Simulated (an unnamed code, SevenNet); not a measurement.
For cubic perovskite BaSnO₃, the machine-learned potential SevenNet-l3i5 (trained on PBE and PBE+U data) gives:

* **equilibrium lattice constant a**: 4.187 Å
* **bulk modulus B0**: 139 GPa
* **elastic constant C11**: 261 GPa
* **elastic constant C44**: 89.7 GPa
* **Voigt–Reuss–Hill shear modulus**: 90.2 GPa

Task: What does HSE06 in the unnamed code (plane waves, PAW) give for the same quantities?

Result: 
- lattice constant a: 4.122 Å (shrinks by 1.6 %)
- bulk modulus: 160 GPa (goes up by 15 %)
- elastic constant C11: 293 GPa (increases by 12 %)
- elastic constant C44: 104 GPa (rises by 16 %)
- Voigt–Reuss–Hill shear modulus: 102 GPa (grows by 13 %)

For comparison: lattice constant a 4.116 Å (measured, temperature not stated, not corrected to a static lattice; as tabulated in Lee et al. (2017), arXiv:1707.09778).

Changes are worked out from the printed values.

Unless a cell is named, each level is at its own relaxed cell (SevenNet-l3i5 14.68, HSE06 14.00 Å³/atom).

Caveats: the relaxation could not lower the start's symmetry, so the cell can be a saddle point above a distorted one (SevenNet-l3i5, HSE06). The unnamed code's density-functional and Hartree–Fock values are scalar-relativistic unless marked +SOC, with PAW data made under PBE.

The unnamed code is a quantum-chemistry and plane-wave program.
